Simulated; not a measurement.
# Al₂H₄ (SMILES [AlH2][AlH2]): one structure at several levels

The atoms stand at a structure displaced at random from a GFN2-xTB minimum. How far do the functionals agree with CCSD(T) there?

Computed with an electronic-structure code, Gaussian basis. Level: single points in def2-TZVPP.

Correlated methods freeze the cores.

## 1. The starting structure

SMILES `[AlH2][AlH2]`, 6 atoms, charge 0, spin multiplicity 1.

Atoms are counted from 1 here; the program's logs count them from 0.

Bond lengths: Al1–Al2 2.687 Å, Al1–H3 1.727 Å, Al1–H4 1.628 Å, Al2–H5 1.740 Å, Al2–H6 1.640 Å. Angles: Al2–Al1–H3 117.7°, Al2–Al1–H4 129.2°, H3–Al1–H4 113.0°, Al1–Al2–H5 118.5°, Al1–Al2–H6 124.1°, H5–Al2–H6 117.4°.

Geometry (Å):

```xyz
6
Al2H4
Al   -0.6861   -1.0923   -0.1404
Al    0.7098    1.1842    0.1568
H    -2.2284   -1.1933    0.6298
H    -0.3484   -2.3936   -1.0584
H     2.2407    1.3306   -0.6577
H     0.1793    2.4826    1.0076
```

## 2. CCSD(T)/def2-TZVPP

run/in.yaml

```yaml
crystal:
  periodic: [false, false, false]
  atoms:
    - {symbol: Al, position_ang: [-0.686100, -1.092300, -0.140400]}
    - {symbol: Al, position_ang: [0.709800, 1.184200, 0.156800]}
    - {symbol: H, position_ang: [-2.228400, -1.193300, 0.629800]}
    - {symbol: H, position_ang: [-0.348400, -2.393600, -1.058400]}
    - {symbol: H, position_ang: [2.240700, 1.330600, -0.657700]}
    - {symbol: H, position_ang: [0.179300, 2.482600, 1.007600]}
basis:
  gaussian: {orbitals: def2-TZVPP}
correlation: {method: ccsd_t}
output: {forces: true}
```

No record of the launch command was kept for these runs.

What it wrote, cut to the lines that bear on the results:

```text
Functional definition: HF
  name "HF"
  cite "Fock, Z. Phys. 61, 126 (1930) doi:10.1007/BF01340294"
  parent pbe
[...]
818 factors; integrals over basis functions are off by at most 8.0e-4 eV
[...]
mean field -13228.08840830 eV, -486.1232826847 hartree, gradient 1.5e-6 eV, S^2 0.000000; 0 other end points of the search recorded, 0 dependent functions left out
10 core orbitals not correlated: weight in the atoms' cores, before any rotation towards them, 1.000 or more for the frozen orbitals, at most 0.000 for the correlated occupied ones
reference -13228.08840830 eV, -486.1232826847 hartree; 5, 5 occupied and 125, 125 virtual orbitals, 818 factors
second order -4.40999973 eV of doubles, -0.00000000 eV of singles
cycle   1  -5.18749608 eV  change   -7.8e-1 eV  update   7.5e-2
[...]
cycle  11  -5.53363965 eV  change   -3.7e-7 eV  update   3.5e-6
perturbative correction -0.12628757 eV, -0.0046409826 hartree
[...]
Total energy: -13233.74833553 eV, -486.3312811738 hartree
Atom 0 at    -0.686100    -1.092300    -0.140400 Å, force    -1.150152    -0.081485     0.398881 eV/Å
Atom 1 at     0.709800     1.184200     0.156800 Å, force     0.941403     0.151379    -0.536366 eV/Å
Atom 2 at    -2.228400    -1.193300     0.629800 Å, force     1.212781     0.073724    -0.552332 eV/Å
Atom 3 at    -0.348400    -2.393600    -1.058400 Å, force     0.059396     0.466870     0.284924 eV/Å
Atom 4 at     2.240700     1.330600    -0.657700 Å, force    -1.271053    -0.058711     0.730305 eV/Å
Atom 5 at     0.179300     2.482600     1.007600 Å, force     0.207624    -0.551777    -0.325412 eV/Å
Dipole moment:     0.059169     0.007576     0.031446 e Å
```

It took 13 s on 4 threads, shared host; peak memory 1.3 GiB.

## 3. PBE0-D4/def2-TZVPP

run/in.yaml, as its differences from that of step 2:

```diff
@@ -11,3 +11,3 @@
   gaussian: {orbitals: def2-TZVPP}
-correlation: {method: ccsd_t}
-output: {forces: true}
+hamiltonian: {xc: pbe0, dispersion: d4}
+output: {forces: true, orbitals: {seedname: orbitals}}
```

The log in run was not kept; the run's report gives a total energy of -13251.328274 eV.

Wall time 1 s (4 threads, shared host); peak memory 0.21 GiB.

## 4. wB97M-V/def2-TZVPP

run/in.yaml, as its differences from that of step 3:

```diff
@@ -11,3 +11,3 @@
   gaussian: {orbitals: def2-TZVPP}
-hamiltonian: {xc: pbe0, dispersion: d4}
-output: {forces: true, orbitals: {seedname: orbitals}}
+hamiltonian: {xc: {name: wB97M-V}}
+output: {forces: true}
```

The log in run was not kept; the run's report gives a total energy of -13256.172752 eV.

Run time: 2.9 s. Hardware: 4 threads, shared host; peak memory 0.28 GiB.

## 5. r2SCAN-D4/def2-TZVPP

run/in.yaml, as its differences from that of step 4:

```diff
@@ -11,3 +11,3 @@
   gaussian: {orbitals: def2-TZVPP}
-hamiltonian: {xc: {name: wB97M-V}}
+hamiltonian: {xc: r2scan, dispersion: d4}
 output: {forces: true}
```

The log in run was not kept; the run's report gives a total energy of -13255.985872 eV.

It took 1.6 s on 4 threads, shared host; peak memory 0.15 GiB.

## 6. PBE-D4/def2-TZVPP

run/in.yaml, as its differences from that of step 5:

```diff
@@ -11,3 +11,3 @@
   gaussian: {orbitals: def2-TZVPP}
-hamiltonian: {xc: r2scan, dispersion: d4}
+hamiltonian: {xc: pbe, dispersion: d4}
 output: {forces: true}
```

The log in run was not kept; the run's report gives a total energy of -13249.977648 eV.

It took 0.8 s on 4 threads, shared host; peak memory 0.13 GiB.

## 7. CAM-B3LYP-D4/def2-TZVPP

run/in.yaml, as its differences from that of step 6:

```diff
@@ -11,3 +11,3 @@
   gaussian: {orbitals: def2-TZVPP}
-hamiltonian: {xc: pbe, dispersion: d4}
+hamiltonian: {xc: {name: CAM-B3LYP}, dispersion: d4}
 output: {forces: true}
```

What it wrote, cut to the lines that bear on the results:

```text
Functional definition: CAM-B3LYP
  name "CAM-B3LYP"
  cite "Yanai, Tew & Handy, Chem. Phys. Lett. 393, 51 (2004) doi:10.1016/j.cplett.2004.06.011"
  cite "Iikura, Tsuneda, Yanai & Hirao, J. Chem. Phys. 115, 3540 (2001) doi:10.1063/1.1383587"
  cite "Becke, Phys. Rev. A 38, 3098 (1988) doi:10.1103/PhysRevA.38.3098"
  cite "Lee, Yang & Parr, Phys. Rev. B 37, 785 (1988) doi:10.1103/PhysRevB.37.785"
  cite "Vosko, Wilk & Nusair, Can. J. Phys. 58, 1200 (1980) doi:10.1139/p80-159"
[...]
  # Exact exchange under (alpha + beta erf(omega r))/r, Becke's under what is left of 1/r.
[...]
812 factors; their error is unknown
228 factors; integrals over basis functions are off by at most 2.3e-5 eV
[...]
mean field -13257.83165504 eV, -487.2163268418 hartree, gradient 1.8e-5 eV, S^2 0.000000; 0 other end points of the search recorded, 0 dependent functions left out
[...]
reference -13257.83179736 eV, -487.2163320719 hartree; 15, 15 occupied and 125, 125 virtual orbitals, 812 factors
Total energy: -13257.89773342 eV, -487.2187551775 hartree
Atom 0 at    -0.686100    -1.092300    -0.140400 Å, force    -1.155648    -0.083758     0.395358 eV/Å
Atom 1 at     0.709800     1.184200     0.156800 Å, force     0.935972     0.148280    -0.535840 eV/Å
Atom 2 at    -2.228400    -1.193300     0.629800 Å, force     1.270032     0.073264    -0.583738 eV/Å
Atom 3 at    -0.348400    -2.393600    -1.058400 Å, force     0.040434     0.527985     0.328929 eV/Å
Atom 4 at     2.240700     1.330600    -0.657700 Å, force    -1.327128    -0.056708     0.762388 eV/Å
Atom 5 at     0.179300     2.482600     1.007600 Å, force     0.236338    -0.609062    -0.367096 eV/Å
Dipole moment:     0.058423     0.007834     0.031081 e Å
```

Wall time 1.2 s (4 threads, shared host); peak memory 0.23 GiB.

## 8. wB97X-V/def2-TZVPP

run/in.yaml, as its differences from that of step 7:

```diff
@@ -11,3 +11,3 @@
   gaussian: {orbitals: def2-TZVPP}
-hamiltonian: {xc: {name: CAM-B3LYP}, dispersion: d4}
+hamiltonian: {xc: {name: wB97X-V}}
 output: {forces: true}
```

The log in run was not kept; the run's report gives a total energy of -13255.496714 eV.

It took 2.7 s on 4 threads, shared host; peak memory 0.27 GiB.

## 9. Side by side

```
      method  RMS force component (eV/Å)  RMS error against CCSD(T) (eV/Å)  angle to CCSD(T) forces (°)  dipole (D)
     CCSD(T)                       0.640                         reference                    reference        0.32
     PBE0-D4                       0.613                             0.032                          1.7        0.31
     wB97M-V                       0.661                             0.042                          3.2        0.32
   r2SCAN-D4                       0.618                             0.026                          1.4        0.31
      PBE-D4                       0.549                             0.109                          5.8        0.29
CAM-B3LYP-D4                       0.664                             0.034                          2.1        0.32
     wB97X-V                       0.648                             0.013                          0.9        0.32
```

Energy less the free neutral atoms in their ground states at the same level (atoms from separate runs):

Differences are taken before rounding.

```
      method                    rung  energy less atoms (kJ/mol)  from CCSD(T) (kJ/mol)
      PBE-D4                     GGA                     -1244.4                  +14.4
   r2SCAN-D4                meta-GGA                     -1280.1                  -21.3
     PBE0-D4                  hybrid                     -1247.7                  +11.1
CAM-B3LYP-D4  range-separated hybrid                     -1279.9                  -21.1
     wB97X-V  range-separated hybrid                     -1298.4                  -39.6
     wB97M-V  range-separated hybrid                     -1271.0                  -12.2
Hartree-Fock            wavefunction                      -985.2                 +273.5
         MP2            wavefunction                     -1223.8                  +35.0
        CCSD            wavefunction                     -1252.6                   +6.2
     CCSD(T)            wavefunction                     -1258.8                      0
```

Cost and force error (times from a shared host):

```
      method   time  RMS force error (eV/Å)
     CCSD(T)   13 s                       0
     PBE0-D4    1 s                   0.032
     wB97M-V  2.9 s                   0.042
   r2SCAN-D4  1.6 s                   0.026
      PBE-D4  0.8 s                   0.109
CAM-B3LYP-D4  1.2 s                   0.034
     wB97X-V  2.7 s                   0.013
```

## 10. Results

| quantity | value |
| --- | --- |
| energy less free atoms, CCSD(T)/def2-TZVPP | -1258.8 kJ/mol |
| RMS force component | 0.549 to 0.664 eV/Å over the methods |
| RMS force error | PBE0-D4 0.032, wB97M-V 0.042, r2SCAN-D4 0.026, PBE-D4 0.109, CAM-B3LYP-D4 0.034, wB97X-V 0.013 eV/Å |
| HOMO and LUMO, PBE0-D4 | -6.96 and -2.96 eV |
| T1 diagnostic | 0.011 |

In words: Against CCSD(T) the functionals' energies less atoms differ by -39.6 to +14.4 kJ/mol, PBE-D4 by +14.4 kJ/mol. A larger basis would deepen the CCSD(T) value, while the functionals are nearly converged already, so the order here is not reliable. For forces wB97X-V does best and PBE-D4 worst. Frozen-core CCSD(T) forces in triple zeta carry basis errors of their own, and this is one geometry, so small gaps rank nothing.
